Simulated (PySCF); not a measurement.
PySCF input (M06-2X/def2-TZVPD):

```python
from pyscf import gto, scf, dft

mol = gto.M(
    atom='''
    N     0.00073453   -0.00649234    0.32080948
    O     0.02743334    1.09989995   -0.11821611
    O    -0.02807606   -1.09421916   -0.16249219
    ''',
    basis='def2-tzvpd',
    charge=-1,
    spin=0,
    verbose=4,
)

mf = dft.RKS(mol, xc='m062x').density_fit(auxbasis='def2-universal-jkfit')
mf.grids.level = 4
mf.conv_tol = 1e-9
mf.max_cycle = 100
mf.max_memory = 1500
mf.kernel()
if not mf.converged:
    mf = mf.newton()
    mf.kernel(mf.make_rdm1())
mf.analyze()
```

Output:

```
PySCF version 2.14.0

[INPUT] verbose = 4
[INPUT] num. atoms = 3
[INPUT] num. electrons = 24
[INPUT] charge = -1
[INPUT] spin (= nelec alpha-beta = 2S) = 0
[INPUT] symmetry False subgroup None
[INPUT] Mole.unit = angstrom
[INPUT] Symbol           X                Y                Z      unit          X                Y                Z       unit  Magmom
[INPUT]  1 N      0.000734530000  -0.006492340000   0.320809480000 AA    0.001388060530  -0.012268744508   0.606242055364 Bohr   0.0
[INPUT]  2 O      0.027433340000   1.099899950000  -0.118216110000 AA    0.051841499282   2.078509669923  -0.223396071411 Bohr   0.0
[INPUT]  3 O     -0.028076060000  -1.094219160000  -0.162492190000 AA   -0.053056064057  -2.067774532652  -0.307065736481 Bohr   0.0

nuclear repulsion = 65.2066871339125
number of shells = 41
number of NR pGTOs = 162
number of NR cGTOs = 117
basis = def2-tzvpd
ecp = {}

******** <class 'pyscf.df.df_jk.DFRKS'> ********
method = DFRKS
initial guess = minao
damping factor = 0
level_shift factor = 0
DIIS = <class 'pyscf.scf.diis.CDIIS'>
diis_start_cycle = 1
diis_space = 8
diis_damp = 0
SCF conv_tol = 1e-09
SCF conv_tol_grad = None
SCF max_cycles = 100
direct_scf = False
XC library pyscf.dft.libxc version 7.1.2
    S. Lehtola, C. Steigemann, M. J. T. Oliveira, and M. A. L. Marques,  SoftwareX 7, 1–5 (2018)
XC functionals = m062x
    Y. Zhao and D. G. Truhlar,  Theor. Chem. Acc. 120, 215 (2008)
    Y. Zhao and D. G. Truhlar,  Theor. Chem. Acc. 120, 215 (2008)
radial grids:
    Treutler-Ahlrichs [JCP 102, 346 (1995); DOI:10.1063/1.469408] (M4) radial grids

becke partition: Becke, JCP 88, 2547 (1988); DOI:10.1063/1.454033
pruning grids: <function nwchem_prune>
grids dens level: 4
symmetrized grids: False
atomic radii adjust function: <function treutler_atomic_radii_adjust>
small_rho_cutoff = 0
Set gradient conv threshold to 3.16228e-05
Initial guess from minao.
tot grids = 84400
******** <class 'pyscf.df.df.DF'> ********
auxbasis = def2-universal-jkfit
init E= -205.667735278664
  HOMO = -0.193408814590867  LUMO = -0.0597231379455394  gap/eV = 3.63777
cycle= 1 E= -204.997027164546  delta_E= 0.671  |g|= 0.87  |ddm|=  1.9
  HOMO = 0.0523522137645784  LUMO = 0.202986942319314  gap/eV = 4.09898
cycle= 2 E= -204.92150850715  delta_E= 0.0755  |g|= 1.16  |ddm|= 4.35
  HOMO = 0.0119167817033627  LUMO = 0.196277061674158  gap/eV = 5.01670
cycle= 3 E= -205.13052068027  delta_E= -0.209  |g|= 0.0633  |ddm|= 1.58
  HOMO = -0.0106286531706488  LUMO = 0.193110376220837  gap/eV = 5.54402
cycle= 4 E= -205.131182082732  delta_E= -0.000661  |g|= 0.0261  |ddm|= 0.58
  HOMO = -0.00643845876113147  LUMO = 0.192201047004666  gap/eV = 5.40526
cycle= 5 E= -205.131346256953  delta_E= -0.000164  |g|= 0.00785  |ddm|= 0.16
  HOMO = -0.00825720195563662  LUMO = 0.191922288658282  gap/eV = 5.44716
cycle= 6 E= -205.131366021863  delta_E= -1.98e-05  |g|= 0.00143  |ddm|= 0.0539
  HOMO = -0.00829149418988351  LUMO = 0.191911044366405  gap/eV = 5.44779
cycle= 7 E= -205.131367560568  delta_E= -1.54e-06  |g|= 0.000418  |ddm|= 0.0133
  HOMO = -0.00835517704879152  LUMO = 0.191894014197229  gap/eV = 5.44906
cycle= 8 E= -205.131367704297  delta_E= -1.44e-07  |g|= 9.71e-05  |ddm|= 0.0054
  HOMO = -0.00837703193168693  LUMO = 0.191887925814628  gap/eV = 5.44949
cycle= 9 E= -205.131367711611  delta_E= -7.31e-09  |g|= 1.93e-05  |ddm|= 0.0015
  HOMO = -0.00838034385128594  LUMO = 0.191887641271077  gap/eV = 5.44957
cycle= 10 E= -205.131367711878  delta_E= -2.67e-10  |g|= 4.76e-06  |ddm|= 0.000221
  HOMO = -0.00838120937401499  LUMO = 0.191887766033735  gap/eV = 5.44960
Extra cycle  E= -205.13136771188  delta_E= -1.36e-12  |g|= 6.53e-06  |ddm|= 3.88e-05
converged SCF energy = -205.13136771188
**** SCF Summaries ****
Total Energy =                        -205.131367711879506
Nuclear Repulsion Energy =              65.206687133912538
One-electron Energy =                 -416.491635420372745
Two-electron Energy =                  146.153580574580673
Two-electron Coulomb Energy =          170.344926024328430
DFT Exchange-Correlation Energy =      -24.191345449747750
HOMO-LUMO gap [eV] =                     5.449596397650176
**** MO energy ****
MO #1   energy= -19.4050310292638  occ= 2
MO #2   energy= -19.4050004825268  occ= 2
MO #3   energy= -14.6468955553838  occ= 2
MO #4   energy= -1.0897920844645   occ= 2
MO #5   energy= -0.931397009998534 occ= 2
MO #6   energy= -0.457187183730284 occ= 2
MO #7   energy= -0.346905988443745 occ= 2
MO #8   energy= -0.341217233688041 occ= 2
MO #9   energy= -0.338156247645027 occ= 2
MO #10  energy= -0.147813063817399 occ= 2
MO #11  energy= -0.143132795326328 occ= 2
MO #12  energy= -0.00838120937401499 occ= 2
MO #13  energy= 0.191887766033735  occ= 0
MO #14  energy= 0.199501631178835  occ= 0
MO #15  energy= 0.237046035017146  occ= 0
MO #16  energy= 0.23910469661759   occ= 0
MO #17  energy= 0.256707463673604  occ= 0
MO #18  energy= 0.260917197528818  occ= 0
MO #19  energy= 0.285142504571785  occ= 0
MO #20  energy= 0.286896117240046  occ= 0
MO #21  energy= 0.39230855155336   occ= 0
MO #22  energy= 0.392476417554092  occ= 0
MO #23  energy= 0.507986239040961  occ= 0
MO #24  energy= 0.522498730597756  occ= 0
MO #25  energy= 0.567123784970217  occ= 0
MO #26  energy= 0.597373120646049  occ= 0
MO #27  energy= 0.60392155142179   occ= 0
MO #28  energy= 0.621915470711193  occ= 0
MO #29  energy= 0.631131734241092  occ= 0
MO #30  energy= 0.638625315067572  occ= 0
MO #31  energy= 0.643145341875547  occ= 0
MO #32  energy= 0.665853581041799  occ= 0
MO #33  energy= 0.667604918151732  occ= 0
MO #34  energy= 0.679090434230077  occ= 0
MO #35  energy= 0.728674821917903  occ= 0
MO #36  energy= 0.767809092662337  occ= 0
MO #37  energy= 0.768270990859934  occ= 0
MO #38  energy= 0.779378032467136  occ= 0
MO #39  energy= 0.78351919167107   occ= 0
MO #40  energy= 0.808555184365351  occ= 0
MO #41  energy= 0.817394099194529  occ= 0
MO #42  energy= 0.918028914536897  occ= 0
MO #43  energy= 1.00356860529558   occ= 0
MO #44  energy= 1.11080045776628   occ= 0
MO #45  energy= 1.15430421682751   occ= 0
MO #46  energy= 1.17198128423698   occ= 0
MO #47  energy= 1.22395734377619   occ= 0
MO #48  energy= 1.22770746913022   occ= 0
MO #49  energy= 1.23912910194708   occ= 0
MO #50  energy= 1.45228848938175   occ= 0
MO #51  energy= 1.48325970752848   occ= 0
MO #52  energy= 1.52066530353633   occ= 0
MO #53  energy= 1.52605978432821   occ= 0
MO #54  energy= 1.59431751046441   occ= 0
MO #55  energy= 1.80490556201584   occ= 0
MO #56  energy= 1.8963647821749    occ= 0
MO #57  energy= 1.98328657944715   occ= 0
MO #58  energy= 2.02218347668434   occ= 0
MO #59  energy= 2.06774897864194   occ= 0
MO #60  energy= 2.15918125203775   occ= 0
MO #61  energy= 2.22368506682183   occ= 0
MO #62  energy= 2.38981127241502   occ= 0
MO #63  energy= 2.45928053606012   occ= 0
MO #64  energy= 2.5102035827771    occ= 0
MO #65  energy= 2.5235171330749    occ= 0
MO #66  energy= 2.53030228681866   occ= 0
MO #67  energy= 2.62040329191446   occ= 0
MO #68  energy= 2.81446221971059   occ= 0
MO #69  energy= 2.88734198568538   occ= 0
MO #70  energy= 3.13348215667983   occ= 0
MO #71  energy= 3.27272801645306   occ= 0
MO #72  energy= 3.27430146572563   occ= 0
MO #73  energy= 3.37525650509239   occ= 0
MO #74  energy= 3.52688163923396   occ= 0
MO #75  energy= 3.5916016262286    occ= 0
MO #76  energy= 3.65503620148736   occ= 0
MO #77  energy= 4.06231627864324   occ= 0
MO #78  energy= 4.08680166951696   occ= 0
MO #79  energy= 4.10047588808298   occ= 0
MO #80  energy= 4.18242807416452   occ= 0
MO #81  energy= 4.2973986789958    occ= 0
MO #82  energy= 4.54465854244985   occ= 0
MO #83  energy= 4.64626851229962   occ= 0
MO #84  energy= 4.80212809566534   occ= 0
MO #85  energy= 4.86317256458007   occ= 0
MO #86  energy= 4.88898542206391   occ= 0
MO #87  energy= 4.91910493069614   occ= 0
MO #88  energy= 4.99222015648751   occ= 0
MO #89  energy= 5.33197276878549   occ= 0
MO #90  energy= 5.37552540303674   occ= 0
MO #91  energy= 5.39540524337637   occ= 0
MO #92  energy= 5.42708691213881   occ= 0
MO #93  energy= 5.44118623515084   occ= 0
MO #94  energy= 5.44118957943254   occ= 0
MO #95  energy= 5.72445761887921   occ= 0
MO #96  energy= 5.80534397155062   occ= 0
MO #97  energy= 5.86732050733501   occ= 0
MO #98  energy= 5.89285858094146   occ= 0
MO #99  energy= 6.43640420914964   occ= 0
MO #100 energy= 6.59219232645228   occ= 0
MO #101 energy= 6.65533849397186   occ= 0
MO #102 energy= 6.66486465047037   occ= 0
MO #103 energy= 6.67046819127551   occ= 0
MO #104 energy= 6.69525488401418   occ= 0
MO #105 energy= 6.77357343373418   occ= 0
MO #106 energy= 6.85641646383061   occ= 0
MO #107 energy= 7.16669269621023   occ= 0
MO #108 energy= 7.21798630378504   occ= 0
MO #109 energy= 7.22145678945342   occ= 0
MO #110 energy= 7.31392234837035   occ= 0
MO #111 energy= 7.52354252821743   occ= 0
MO #112 energy= 7.53430435235683   occ= 0
MO #113 energy= 7.79618951056693   occ= 0
MO #114 energy= 7.87914246227703   occ= 0
MO #115 energy= 32.7740736436599   occ= 0
MO #116 energy= 44.5656517498263   occ= 0
MO #117 energy= 44.6798955614841   occ= 0
 ** Mulliken pop on meta-lowdin orthogonal AOs  **
 ** Mulliken pop  **
pop of  0 N 1s            1.99996
pop of  0 N 2s            1.37122
pop of  0 N 3s            0.06603
pop of  0 N 4s            0.00866
pop of  0 N 5s            0.00498
pop of  0 N 6s            0.00128
pop of  0 N 2px           0.92008
pop of  0 N 2py           0.91612
pop of  0 N 2pz           1.48400
pop of  0 N 3px           0.00073
pop of  0 N 3py           0.01451
pop of  0 N 3pz           0.00315
pop of  0 N 4px           0.00017
pop of  0 N 4py           0.00050
pop of  0 N 4pz           0.00014
pop of  0 N 3dxy          0.00893
pop of  0 N 3dyz          0.00758
pop of  0 N 3dz^2         0.00527
pop of  0 N 3dxz          0.00275
pop of  0 N 3dx2-y2       0.00965
pop of  0 N 4dxy          0.00055
pop of  0 N 4dyz          0.00009
pop of  0 N 4dz^2         0.00306
pop of  0 N 4dxz          0.00000
pop of  0 N 4dx2-y2       0.00277
pop of  0 N 5dxy          0.00079
pop of  0 N 5dyz          0.00072
pop of  0 N 5dz^2         0.00544
pop of  0 N 5dxz          0.00009
pop of  0 N 5dx2-y2       0.00290
pop of  0 N 4f-3          0.00102
pop of  0 N 4f-2          0.00003
pop of  0 N 4f-1          0.00049
pop of  0 N 4f+0          0.00065
pop of  0 N 4f+1          0.00002
pop of  0 N 4f+2          0.00137
pop of  0 N 4f+3          0.00053
pop of  1 O 1s            1.99998
pop of  1 O 2s            1.73151
pop of  1 O 3s            0.02397
pop of  1 O 4s            0.01259
pop of  1 O 5s            0.01085
pop of  1 O 6s            0.00365
pop of  1 O 2px           1.52368
pop of  1 O 2py           1.38002
pop of  1 O 2pz           1.83937
pop of  1 O 3px           0.00412
pop of  1 O 3py           0.01020
pop of  1 O 3pz           0.00720
pop of  1 O 4px           0.00019
pop of  1 O 4py           0.00380
pop of  1 O 4pz           0.00053
pop of  1 O 5px           0.00004
pop of  1 O 5py           0.00069
pop of  1 O 5pz           0.00021
pop of  1 O 3dxy          0.00282
pop of  1 O 3dyz          0.00367
pop of  1 O 3dz^2         0.00228
pop of  1 O 3dxz          0.00040
pop of  1 O 3dx2-y2       0.00655
pop of  1 O 4dxy          0.00004
pop of  1 O 4dyz          0.00059
pop of  1 O 4dz^2         0.00071
pop of  1 O 4dxz          0.00006
pop of  1 O 4dx2-y2       0.00092
pop of  1 O 5dxy          0.00094
pop of  1 O 5dyz          0.00200
pop of  1 O 5dz^2         0.00111
pop of  1 O 5dxz          0.00007
pop of  1 O 5dx2-y2       0.00040
pop of  1 O 4f-3          0.00044
pop of  1 O 4f-2          0.00010
pop of  1 O 4f-1          0.00027
pop of  1 O 4f+0          0.00028
pop of  1 O 4f+1          0.00002
pop of  1 O 4f+2          0.00049
pop of  1 O 4f+3          0.00018
pop of  2 O 1s            1.99998
pop of  2 O 2s            1.73151
pop of  2 O 3s            0.02397
pop of  2 O 4s            0.01259
pop of  2 O 5s            0.01085
pop of  2 O 6s            0.00365
pop of  2 O 2px           1.52363
pop of  2 O 2py           1.39498
pop of  2 O 2pz           1.82445
pop of  2 O 3px           0.00412
pop of  2 O 3py           0.01067
pop of  2 O 3pz           0.00673
pop of  2 O 4px           0.00019
pop of  2 O 4py           0.00369
pop of  2 O 4pz           0.00064
pop of  2 O 5px           0.00004
pop of  2 O 5py           0.00067
pop of  2 O 5pz           0.00023
pop of  2 O 3dxy          0.00274
pop of  2 O 3dyz          0.00415
pop of  2 O 3dz^2         0.00210
pop of  2 O 3dxz          0.00048
pop of  2 O 3dx2-y2       0.00625
pop of  2 O 4dxy          0.00005
pop of  2 O 4dyz          0.00056
pop of  2 O 4dz^2         0.00074
pop of  2 O 4dxz          0.00006
pop of  2 O 4dx2-y2       0.00092
pop of  2 O 5dxy          0.00092
pop of  2 O 5dyz          0.00177
pop of  2 O 5dz^2         0.00130
pop of  2 O 5dxz          0.00008
pop of  2 O 5dx2-y2       0.00044
pop of  2 O 4f-3          0.00040
pop of  2 O 4f-2          0.00012
pop of  2 O 4f-1          0.00026
pop of  2 O 4f+0          0.00028
pop of  2 O 4f+1          0.00001
pop of  2 O 4f+2          0.00053
pop of  2 O 4f+3          0.00016
 ** Mulliken atomic charges  **
charge of    0N =      0.15379
charge of    1O =     -0.57690
charge of    2O =     -0.57690

WARN: System has nonzero charge -1; the dipole moment is origin-dependent.
Location of origin: [0. 0. 0.]

Dipole moment(X, Y, Z, Debye):  0.00063, -0.00568,  0.27975
```

This state (charge -1, singlet) is run at the relaxed geometry of the species with charge 0 and multiplicity 2.
